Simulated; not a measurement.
Te, first-principles data

Te:
Space group P3₁21 (No. 152); a = 4.525 Å, b = 4.525 Å, c = 5.951 Å, α = 90.00°, β = 90.00°, γ = 120.00°

```tsv
atom	site	symmetry	x	y	z
Te	3a	.2.	0.7322	0.7322	0.0000
```

Space group P3_121 (No. 152), trigonal Se type; conventional cell a = b = 4.525 Å, c = 5.951 Å, α = β = 90.00°, γ = 120.00°.

Method: DFT-PBE with PAW potentials. Structure relaxed to zero pressure with the same functional. Other levels are named where they apply.

**Cell and energy**

- Volume per atom: 35.17 Å³
- Density: 6.02 g/cm³

**Electronic structure**

Band gap: 0.21 eV (indirect)
Valence-band maximum: on the H–K line, 6 % of the way from H
Conduction-band minimum: at H (2 equivalent valleys)
Smallest direct gap on the standard path: 0.23 eV

Measured values beside these (the calculation is for a static lattice, so differences also hold thermal and zero-point effects unless the basis says static lattice):

| quantity | measured | PBE | basis and source |
|---|---|---|---|
| gap (eV) | 0.33 | 0.21 (no spin–orbit coupling) | compiled measured gap; kind and temperature not stated; temperature not stated; as given in Manish Kothakonda, Aaron D. Kaplan, Eric B. Isaacs et al., ACS Materials Au (2022), arXiv:2208.02841 |
| V (Å³/atom) | 33.30 | 35.17 | static lattice; 0 K; as given in K. Lejaeghere, V. Van Speybroeck, G. Van Oost et al., Critical reviews in solid state and materials sciences (2013), arXiv:1204.2733 |

Symmetry was held in the PBE relaxation. A crystal of weakly bound chains computed without a dispersion correction: the cell and the soft elastic constants depend strongly on that. Scalar-relativistic: spin–orbit coupling is off unless named, which matters more the heavier the elements.

Potentials: the later of the program's two PAW sets.
